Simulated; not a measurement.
# SiH₄O (triplet): one geometry, many settings at distance Si1–H5 along a hydrogen transfer = 2.054 Å

Aim: run SiH₄O (triplet) at one geometry under a spread of methods and options, and see what each costs and gives.

The runs use an electronic-structure code, Gaussian basis; the settings change from run to run.

10 further runs of the same task are left out: 10 that didn't finish.

### Step 1. The geometry

The geometry derives from fragments relaxed apart (PBE0/def2-TZVP) and kept rigid, so it is no stationary point. A hydrogen atom is moved between rigid fragments.

6 atoms, charge 0, spin multiplicity 3.

Atoms are counted from 1 here; the program's logs count them from 0.

Bond lengths: Si1–H2 1.485 Å, Si1–H3 1.485 Å, Si1–H4 1.485 Å, H5–O6 1.085 Å. Angles: H2–Si1–H3 109.5°, H2–Si1–H4 109.5°, H3–Si1–H4 109.5°.

### Step 2. MRCISD+Q(relaxed)(12,7)/STO-3G

Input file in.yaml:

```yaml
crystal:
  periodic: [false, false, false]
  atoms:
    - {symbol: Si, position_ang: [-1.055685, 0.000000, 0.000000]}
    - {symbol: H, position_ang: [-1.550557, 1.399708, 0.000000]}
    - {symbol: H, position_ang: [-1.550556, -0.699854, 1.212183]}
    - {symbol: H, position_ang: [-1.550557, -0.699854, -1.212183]}
    - {symbol: H, position_ang: [0.998315, 0.000000, 0.000000]}
    - {symbol: O, position_ang: [2.083315, 0.000000, 0.000000]}
basis:
  gaussian: {orbitals: STO-3G}
magnetization: {spin_polarized: false, initial_magnetization: 2}
correlation: {method: fic_mrcisd_q_relaxed, electrons: all, active_space: {window: {electrons: 12, orbitals: 7}, states: [{multiplicity: 3, weights: [0.5, 1]}]}}
scf: {lower_state_search: light}
```

On the command line:

```sh
dft run in.yaml --threads 1 --pin off --events-out ev --progress --plain --max-ram 2393MiB
```

The log of the run:

```text
Functional definition: HF
  name "HF"
  cite "Fock, Z. Phys. 61, 126 (1930) doi:10.1007/BF01340294"
  parent pbe
  exchange = exact_x
  correlation = 0
291 factors; integrals over basis functions are off by at most 5.4e-8 eV
mean field evaluation 1: about -9839.3225 eV, gradient 1.3e1 eV
mean field evaluation 2: about -9839.3444 eV, gradient 1.3e1 eV
mean field evaluation 4: about -9840.4413 eV, gradient 8.6e-1 eV
mean field evaluation 8: about -9840.4505 eV, gradient 1.7e-4 eV
mean field evaluation 16: about -9840.4505 eV, gradient 1.5e-6 eV
mean field evaluation 32: about -9840.4505 eV, gradient 5.0e-6 eV
mean field -9840.45046608 eV, -361.6298845316 hartree, gradient 2.3e-6 eV, S^2 2.000000; 4 other end points of the search recorded, 0 dependent functions left out
reference -9840.45046608 eV, -361.6298845316 hartree; 14, 12 occupied and 4, 6 virtual orbitals, 291 factors
state -9840.45048856 eV, -361.6298853577 hartree
state -9840.45048856 eV, -361.6298853576 hartree
contracted CI cycle   1: correlation 0.00000000 eV, 0.0000000000 hartree, residual 1.05e1 eV
contracted CI cycle   2: correlation -2.24723700 eV, -0.0825844366 hartree, residual 4.21e0 eV
contracted CI cycle   3: correlation -2.42942665 eV, -0.0892797827 hartree, residual 9.26e-1 eV
contracted CI cycle   4: correlation -2.44227796 eV, -0.0897520594 hartree, residual 2.84e-1 eV
contracted CI cycle   5: correlation -2.44434188 eV, -0.0898279074 hartree, residual 1.28e-1 eV
contracted CI cycle   6: correlation -2.44469290 eV, -0.0898408069 hartree, residual 5.39e-2 eV
contracted CI cycle   7: correlation -2.44475892 eV, -0.0898432331 hartree, residual 2.24e-2 eV
contracted CI cycle   8: correlation -2.44476735 eV, -0.0898435430 hartree, residual 8.81e-3 eV
contracted CI cycle   9: correlation -2.44476847 eV, -0.0898435842 hartree, residual 2.92e-3 eV
contracted CI cycle  10: correlation -2.44476859 eV, -0.0898435885 hartree, residual 8.25e-4 eV
contracted CI cycle   1: correlation 0.00000000 eV, 0.0000000000 hartree, residual 1.05e1 eV
contracted CI cycle   2: correlation -2.24723681 eV, -0.0825844296 hartree, residual 4.21e0 eV
contracted CI cycle   3: correlation -2.42942645 eV, -0.0892797753 hartree, residual 9.26e-1 eV
contracted CI cycle   4: correlation -2.44227766 eV, -0.0897520486 hartree, residual 2.84e-1 eV
contracted CI cycle   5: correlation -2.44434161 eV, -0.0898278972 hartree, residual 1.28e-1 eV
contracted CI cycle   6: correlation -2.44469262 eV, -0.0898407968 hartree, residual 5.39e-2 eV
contracted CI cycle   7: correlation -2.44475866 eV, -0.0898432237 hartree, residual 2.24e-2 eV
contracted CI cycle   8: correlation -2.44476710 eV, -0.0898435338 hartree, residual 8.73e-3 eV
contracted CI cycle   9: correlation -2.44476818 eV, -0.0898435736 hartree, residual 2.80e-3 eV
contracted CI cycle  10: correlation -2.44476829 eV, -0.0898435776 hartree, residual 7.92e-4 eV
state -9840.45048856 eV, -361.6298853577 hartree; corrected -9843.06408061 eV, -361.7259330939 hartree
state -9840.45048856 eV, -361.6298853576 hartree; corrected -9843.06408061 eV, -361.7259330938 hartree
an earlier search ended where averaged states of different weights were degenerate, so these states were given the mean of their weights and the orbitals were optimised with it
WARN: 4 active orbitals are nearly empty or full. The corrections depend on them more than the energy does, and are more stable in an active space without them
Total energy: -9843.06408061 eV, -361.7259330938 hartree
```

It took 1.5 s on 1 thread of Arm Neoverse V2, shared host.

From the report: 20 determinants; active occupations (of the averaged states) 2.00, 2.00, 2.00, 2.00, 1.50, 1.50, 1.00. The report marks this result as in doubt.

### Step 3. CCSD on UHF/cc-pVDZ

Input file in.yaml:

```yaml
crystal:
  periodic: [false, false, false]
  atoms:
    - {symbol: Si, position_ang: [-1.055685, 0.000000, 0.000000]}
    - {symbol: H, position_ang: [-1.550557, 1.399708, 0.000000]}
    - {symbol: H, position_ang: [-1.550556, -0.699854, 1.212183]}
    - {symbol: H, position_ang: [-1.550557, -0.699854, -1.212183]}
    - {symbol: H, position_ang: [0.998315, 0.000000, 0.000000]}
    - {symbol: O, position_ang: [2.083315, 0.000000, 0.000000]}
basis:
  gaussian: {orbitals: cc-pVDZ}
magnetization: {spin_polarized: true, initial_magnetization: 2}
correlation: {method: ccsd, electrons: valence}
scf: {lower_state_search: full}
output: {forces: true}
```

The command is unchanged.

The log of the run:

```text
Functional definition: HF
  name "HF"
  cite "Fock, Z. Phys. 61, 126 (1930) doi:10.1007/BF01340294"
  parent pbe
  exchange = exact_x
  correlation = 0
482 factors; integrals over basis functions are off by at most 1.9e-3 eV
mean field evaluation 1: about -9957.9574 eV, gradient 1.3e1 eV
mean field evaluation 2: about -9957.9811 eV, gradient 1.3e1 eV
mean field evaluation 4: about -9959.3262 eV, gradient 2.0e0 eV
mean field evaluation 8: about -9959.3644 eV, gradient 2.1e-1 eV
mean field evaluation 16: about -9957.9566 eV, gradient 1.3e1 eV
mean field evaluation 32: about -9959.3655 eV, gradient 5.3e-5 eV
mean field evaluation 64: about -9959.3655 eV, gradient 6.0e-2 eV
mean field evaluation 96: about -9959.3497 eV, gradient 1.0e0 eV
mean field evaluation 128: about -9950.7754 eV, gradient 4.8e-4 eV
mean field evaluation 160: about -9956.3411 eV, gradient 9.1e-2 eV
mean field evaluation 192: about -9950.4565 eV, gradient 1.2e-3 eV
mean field evaluation 224: about -9950.7067 eV, gradient 2.9e-1 eV
mean field evaluation 256: about -9959.2901 eV, gradient 1.3e0 eV
mean field evaluation 288: about -9959.2341 eV, gradient 2.2e0 eV
mean field evaluation 320: about -9959.3653 eV, gradient 8.9e-2 eV
mean field evaluation 352: about -9952.6816 eV, gradient 6.9e-1 eV
mean field evaluation 384: about -9952.7280 eV, gradient 2.0e-2 eV
mean field evaluation 416: about -9956.3305 eV, gradient 3.5e-1 eV
mean field -9959.36548685 eV, -365.9999309412 hartree, gradient 3.0e-6 eV, S^2 2.025110; 16 other end points of the search recorded, 0 dependent functions left out
determinant -9959.36548685 eV, -365.9999309412 hartree, with singles and doubles -9967.32831670 eV, -366.2925595409 hartree
determinant -9956.34141618 eV, -365.8887983940 hartree, with singles and doubles -9963.84602378 eV, -366.1645876366 hartree
6 core orbitals not correlated: weight in the atoms' cores, before any rotation towards them, 1.000 or more for the frozen orbitals, at most 0.000 for the correlated occupied ones
reference -9959.36548685 eV, -365.9999309412 hartree; 8, 6 occupied and 38, 40 virtual orbitals, 482 factors
second order -6.81415685 eV of doubles, -0.00000000 eV of singles
cycle   1  -7.96300181 eV  change   -1.7e-4 eV  update   5.0e-4
cycle   2  -7.96306634 eV  change   -6.5e-5 eV  update   3.1e-4
cycle   3  -7.96311261 eV  change   -4.6e-5 eV  update   1.7e-4
cycle   4  -7.96313517 eV  change   -2.3e-5 eV  update   3.9e-5
cycle   5  -7.96318839 eV  change   -5.3e-5 eV  update   1.7e-5
cycle   6  -7.96320999 eV  change   -2.2e-5 eV  update   5.4e-6
cycle   7  -7.96321328 eV  change   -3.3e-6 eV  update   2.7e-6
cycle   8  -7.96320878 eV  change    4.5e-6 eV  update   1.1e-6
cycle   9  -7.96320827 eV  change    5.1e-7 eV  update   3.2e-7
cycle  10  -7.96320840 eV  change   -1.3e-7 eV  update   1.4e-7
cycle  11  -7.96320850 eV  change   -1.0e-7 eV  update   5.9e-8
cycle  12  -7.96320854 eV  change   -3.6e-8 eV  update   2.7e-8
cycle  13  -7.96320852 eV  change    1.5e-8 eV  update   1.7e-8
cycle  14  -7.96320852 eV  change  -3.8e-10 eV  update   1.3e-8
cycle  15  -7.96320853 eV  change   -8.3e-9 eV  update   1.1e-8
cycle  16  -7.96320853 eV  change   -2.5e-9 eV  update   9.5e-9
cycle  17  -7.96320853 eV  change   1.8e-10 eV  update   7.5e-9
cycle  18  -7.96320853 eV  change  -1.7e-10 eV  update   7.8e-9
cycle  19  -7.96320853 eV  change   -1.6e-9 eV  update   6.7e-9
cycle  20  -7.96320853 eV  change  -9.0e-10 eV  update   7.0e-9
cycle   1  -7.96320808 eV  update   6.5e-8
cycle   2  -7.96320804 eV  change    4.4e-8 eV  update   1.8e-8
cycle   3  -7.96320803 eV  change    1.1e-8 eV  update   5.7e-9
cycle   4  -7.96320802 eV  change    2.7e-9 eV  update   2.5e-9
cycle   5  -7.96320802 eV  change   3.9e-10 eV  update   1.1e-9
the calculation of the forces begins
Total energy: -9967.32869487 eV, -366.2925734384 hartree
Atom 0 at    -1.055685     0.000000     0.000000 Å, force    -0.730938     0.032325     0.000000 eV/Å
Atom 1 at    -1.550557     1.399708     0.000000 Å, force     0.114133     0.163242    -0.000000 eV/Å
Atom 2 at    -1.550556    -0.699854     1.212183 Å, force     0.118384    -0.094631     0.145132 eV/Å
Atom 3 at    -1.550557    -0.699854    -1.212183 Å, force     0.118384    -0.094631    -0.145132 eV/Å
Atom 4 at     0.998315     0.000000     0.000000 Å, force     2.482644    -0.000888    -0.000000 eV/Å
Atom 5 at     2.083315     0.000000     0.000000 Å, force    -2.102607    -0.005417     0.000000 eV/Å
Dipole moment:    -0.400249    -0.000370     0.000000 e Å
```

It took 9.5 s on 1 thread of Arm Neoverse V2, shared host.

From the report: ⟨S²⟩ of the determinant 2.025 (pure triplet: 2.00); correlation -7.9632 eV; T1 0.013; largest double amplitude 0.05.

### Step 4. CCSD(T)/6-31G*

Edit in.yaml of step 3 so:

```diff
@@ -10,5 +10,6 @@
 basis:
-  gaussian: {orbitals: cc-pVDZ}
-magnetization: {spin_polarized: true, initial_magnetization: 2}
-correlation: {method: ccsd, electrons: valence}
+  gaussian: {orbitals: "6-31G*"}
+magnetization: {spin_polarized: false, initial_magnetization: 2}
+hamiltonian: {xc: {name: PBE0}}
+correlation: {method: ccsd_t, electrons: outside_noble_gas}
 scf: {lower_state_search: full}
```

The command is unchanged.

The log of the run:

```text
Functional definition: PBE0
  name "PBE0"
  cite "Adamo & Barone, J. Chem. Phys. 110, 6158 (1999) doi:10.1063/1.478522"
  cite "Perdew, Burke & Ernzerhof, Phys. Rev. Lett. 77, 3865 (1996) doi:10.1103/PhysRevLett.77.3865"
  parent pbe
  parameter a = 0.25
  parameter kappa = 0.804
  parameter beta = 0.06672455060314922
  exchange = (1 - a)*pbe_x(kappa = kappa, mu = beta*pi^2/3) + a*exact_x
  correlation = pbe_c(beta = beta)
418 factors; integrals over basis functions are off by at most 7.7e-4 eV
mean field evaluation 1: about -9977.7616 eV, gradient 2.1e1 eV
mean field evaluation 2: about -9977.8628 eV, gradient 2.1e1 eV
mean field evaluation 4: about -9978.8340 eV, gradient 2.4e0 eV
mean field evaluation 8: about -9978.8606 eV, gradient 1.1e-1 eV
mean field evaluation 16: about -9978.8608 eV, gradient 2.8e-4 eV
mean field evaluation 32: about -9978.8608 eV, gradient 5.5e-6 eV
mean field evaluation 64: about -9978.8608 eV, gradient 7.2e-4 eV
mean field evaluation 96: about -9978.8608 eV, gradient 1.5e-4 eV
mean field evaluation 128: about -9978.8561 eV, gradient 1.0e0 eV
mean field evaluation 160: about -9978.8608 eV, gradient 7.7e-6 eV
mean field -9978.86082774 eV, -366.7163715045 hartree, gradient 5.2e-9 eV, S^2 2.000000; 8 other end points of the search recorded, 0 dependent functions left out
mean field evaluation 192: about -9958.5423 eV, gradient 9.8e-2 eV
mean field evaluation 224: about -9958.5426 eV, gradient 2.2e-2 eV
6 core orbitals not correlated: weight in the atoms' cores, before any rotation towards them, 1.000 or more for the frozen orbitals, at most 0.000 for the correlated occupied ones
reference -9958.00249795 eV, -365.9498420232 hartree; 8, 6 occupied and 28, 30 virtual orbitals, 418 factors
second order -6.16574659 eV of doubles, -0.31601277 eV of singles
cycle   1  -7.03198375 eV  change   -5.5e-1 eV  update   6.2e-2
cycle   2  -7.24483002 eV  change   -2.1e-1 eV  update   2.3e-2
cycle   3  -7.30996543 eV  change   -6.5e-2 eV  update   9.5e-3
cycle   4  -7.31183744 eV  change   -1.9e-3 eV  update   2.8e-3
cycle   5  -7.31193940 eV  change   -1.0e-4 eV  update   1.0e-3
cycle   6  -7.31203477 eV  change   -9.5e-5 eV  update   4.6e-4
cycle   7  -7.31205023 eV  change   -1.5e-5 eV  update   1.6e-4
cycle   8  -7.31210390 eV  change   -5.4e-5 eV  update   6.7e-5
cycle   9  -7.31212656 eV  change   -2.3e-5 eV  update   2.4e-5
cycle  10  -7.31212174 eV  change    4.8e-6 eV  update   9.4e-6
cycle  11  -7.31212142 eV  change    3.2e-7 eV  update   4.2e-6
cycle  12  -7.31212233 eV  change   -9.2e-7 eV  update   1.7e-6
cycle  13  -7.31212336 eV  change   -1.0e-6 eV  update   7.0e-7
cycle  14  -7.31212383 eV  change   -4.7e-7 eV  update   2.7e-7
cycle  15  -7.31212394 eV  change   -1.1e-7 eV  update   1.2e-7
cycle  16  -7.31212391 eV  change    3.2e-8 eV  update   6.2e-8
cycle  17  -7.31212397 eV  change   -6.1e-8 eV  update   3.5e-8
cycle  18  -7.31212393 eV  change    4.4e-8 eV  update   2.2e-8
cycle  19  -7.31212392 eV  change    4.2e-9 eV  update   1.5e-8
cycle  20  -7.31212392 eV  change   6.0e-10 eV  update   1.2e-8
cycle  21  -7.31212392 eV  change   -1.5e-9 eV  update   8.9e-9
cycle  22  -7.31212392 eV  change    3.8e-9 eV  update   7.6e-9
cycle  23  -7.31212392 eV  change   1.8e-10 eV  update   7.4e-9
cycle  24  -7.31212392 eV  change   -1.1e-9 eV  update   6.1e-9
cycle  25  -7.31212392 eV  change   2.5e-10 eV  update   5.5e-9
cycle   1  -7.31212376 eV  update   6.3e-8
cycle   2  -7.31212375 eV  change    1.2e-8 eV  update   1.9e-8
cycle   3  -7.31212374 eV  change    4.8e-9 eV  update   5.1e-9
cycle   4  -7.31212374 eV  change    1.0e-9 eV  update   2.2e-9
cycle   5  -7.31212374 eV  change   4.0e-10 eV  update  8.3e-10
perturbative correction -0.11891618 eV, -0.0043700888 hartree
the calculation of the forces begins
WARN: the results are in doubt because the forces break the atoms' symmetry
Total energy: -9965.43353786 eV, -366.2229277031 hartree
Atom 0 at    -1.055685     0.000000     0.000000 Å, force    -0.774264     0.026942    -0.005546 eV/Å
Atom 1 at    -1.550557     1.399708     0.000000 Å, force     0.094988     0.188096     0.002199 eV/Å
Atom 2 at    -1.550556    -0.699854     1.212183 Å, force     0.099624    -0.104180     0.164134 eV/Å
Atom 3 at    -1.550557    -0.699854    -1.212183 Å, force     0.098639    -0.105433    -0.161905 eV/Å
Atom 4 at     0.998315     0.000000     0.000000 Å, force     2.264950    -0.000537     0.000112 eV/Å
Atom 5 at     2.083315     0.000000     0.000000 Å, force    -1.783937    -0.004888     0.001005 eV/Å
Dipole moment:    -0.463374    -0.000027     0.000005 e Å
In doubt: the forces break the atoms' symmetry
```

Run time: 22 s. Hardware: 1 thread of Arm Neoverse V2, shared host.

From the report: correlation -7.4310 eV; T1 0.017; largest double amplitude 0.04. The orbitals are Kohn-Sham ones, so correlation energy and T1 don't compare with those on Hartree-Fock orbitals. Mind the lines of doubt at the end of the log.

### Step 5. BCCD(T)/cc-pVDZ

Edit in.yaml of step 4 so:

```diff
@@ -10,7 +10,5 @@
 basis:
-  gaussian: {orbitals: "6-31G*"}
-magnetization: {spin_polarized: false, initial_magnetization: 2}
-hamiltonian: {xc: {name: PBE0}}
-correlation: {method: ccsd_t, electrons: outside_noble_gas}
-scf: {lower_state_search: full}
-output: {forces: true}
+  gaussian: {orbitals: cc-pVDZ}
+magnetization: {spin_polarized: true, initial_magnetization: 2}
+hamiltonian: {xc: {name: PBE}}
+correlation: {method: bccd_t, electrons: outside_noble_gas}
```

Launched as before.

The log of the run:

```text
Functional definition: PBE
  name "PBE"
  cite "Perdew, Burke & Ernzerhof, Phys. Rev. Lett. 77, 3865 (1996) doi:10.1103/PhysRevLett.77.3865"
  parent pbe
  parameter kappa = 0.804
  parameter beta = 0.06672455060314922
  exchange = pbe_x(kappa = kappa, mu = beta*pi^2/3)
  correlation = pbe_c(beta = beta)
482 factors; integrals over basis functions are off by at most 1.9e-3 eV
mean field evaluation 1: about -9977.0134 eV, gradient 1.9e1 eV
mean field evaluation 2: about -9977.0094 eV, gradient 1.9e1 eV
mean field evaluation 4: about -9977.9289 eV, gradient 1.0e1 eV
mean field evaluation 8: about -9978.7028 eV, gradient 2.1e-1 eV
mean field evaluation 16: about -9978.7031 eV, gradient 9.7e-5 eV
mean field evaluation 32: about -9978.7031 eV, gradient 3.6e-3 eV
mean field evaluation 64: about -9978.7031 eV, gradient 1.5e-6 eV
mean field evaluation 96: about -9978.7031 eV, gradient 2.4e-6 eV
mean field -9978.70311508 eV, -366.7105756712 hartree, gradient 3.8e-11 eV, S^2 2.004405; 6 other end points of the search recorded, 0 dependent functions left out
6 core orbitals not correlated: weight in the atoms' cores, before any rotation towards them, 1.000 or more for the frozen orbitals, at most 0.000 for the correlated occupied ones
reference -9958.74530446 eV, -365.9771396589 hartree; 8, 6 occupied and 38, 40 virtual orbitals, 482 factors
second order -7.22112010 eV of doubles, -0.37258996 eV of singles
cycle   1  -8.19787725 eV  change   -6.1e-1 eV  update   6.5e-2
cycle   2  -8.39677147 eV  change   -2.0e-1 eV  update   2.5e-2
cycle   3  -8.47966227 eV  change   -8.3e-2 eV  update   9.4e-3
cycle   4  -8.48302809 eV  change   -3.4e-3 eV  update   3.4e-3
cycle   5  -8.48297095 eV  change    5.7e-5 eV  update   1.5e-3
cycle   6  -8.48286291 eV  change    1.1e-4 eV  update   6.3e-4
cycle   7  -8.48289314 eV  change   -3.0e-5 eV  update   2.4e-4
cycle   8  -8.48292015 eV  change   -2.7e-5 eV  update   9.1e-5
cycle   9  -8.48290111 eV  change    1.9e-5 eV  update   3.4e-5
cycle  10  -8.48288751 eV  change    1.4e-5 eV  update   1.4e-5
perturbative correction -0.14184541 eV, -0.0052127227 hartree
Total energy: -9967.37003738 eV, -366.2940927477 hartree
```

Wall time 22 s (1 thread of Arm Neoverse V2, shared host).

From the report: ⟨S²⟩ of the determinant 2.004 (pure triplet: 2.00); correlation -8.6247 eV; largest double amplitude 0.04.

### Step 6. The runs in one table

Where basis and cores are those of an earlier UCCSDT(Q)/cc-pVDZ run (-9967.4975 eV), and the state is the same kind, the miss against it is given. † marks a result that the program doubts.

```csv
level,correlated,functions,energy (eV),from UCCSDT(Q) (meV),time
"MRCISD+Q(relaxed)(12,7)/STO-3G (mean of several states) †",all,18,-9843.0641,,1.5 s
CCSD on UHF/cc-pVDZ,valence,52,-9967.3287,168.8,9.5 s
CCSD(T)/6-31G* (on PBE0 orbitals) †,outside noble gas,42,-9965.4335,,22 s
BCCD(T)/cc-pVDZ (on PBE orbitals),outside noble gas,52,-9967.3700,127.4,22 s
```

### Step 7. Results

| quantity | value |
| --- | --- |
| runs | 4 |
| quickest | MRCISD+Q(relaxed)(12,7)/STO-3G (mean of several states) †, 1.5 s |
| slowest | CCSD(T)/6-31G* (on PBE0 orbitals) †, 22 s |

In words: Total energies in different bases, with other cores or another treatment of relativity can't be set against each other. CCSD(T)/6-31G* (on PBE0 orbitals) † took 15 times as long as MRCISD+Q(relaxed)(12,7)/STO-3G (mean of several states) †; the jobs differ in more than the method. Among the correlated runs with a miss given, it spans +127 to +169 meV. Cores frozen from Kohn-Sham orbitals shift the total energy.
